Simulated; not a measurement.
In the unnamed program at the HSE06 level (PAW), SrTiO$_{3}$ in the cubic perovskite structure (Pm-3m) relaxes to a = 3.894 Å. Sr has 12 nearest neighbours from 2.75 Å (cuboctahedral); Ti has 6 nearest neighbours from 1.95 Å (octahedral).

It is gapped at this level: 3.36 eV (indirect). The valence maximum lies at R and the conduction minimum at Γ. Gap from HSE06 with spin–orbit coupling: 3.33 eV (at the special points and the edges found without it).

The bulk modulus is 193 GPa. Bader charges are Sr +1.64, Ti +2.42, O -1.35 e.

Measured, for comparison: gap (eV) 3.59 [indirect; extrapolated to a static lattice by taking out the zero-point motion, so larger than the gap seen directly in experiment; as given in Anna Miglio, Véronique Brousseau-Couture, Emile Godbout et al., npj Computational Materials (2020), arXiv:2011.12765] against 3.36 (3.33 with spin–orbit coupling); a (Å) 3.890 [0 K or low temperature; 0 K; as given in D. I. Bilc, R. Orlando, R. Shaltaf et al., Physical Review B (2008), arXiv:0805.0753] against 3.894. The calculation is for a static lattice.

Symmetry was held in the HSE06 relaxation; at low temperature the real crystal is slightly tetragonal, with rotated octahedra. The run is not spin-polarised. The hybrid was solved on a coarse mesh, the path and, where they were found, the r²SCAN edge points; its band edges are the extreme levels among these. Spin–orbit coupling is left out wherever it is not named.

Potentials: the later of the program's two PAW sets.
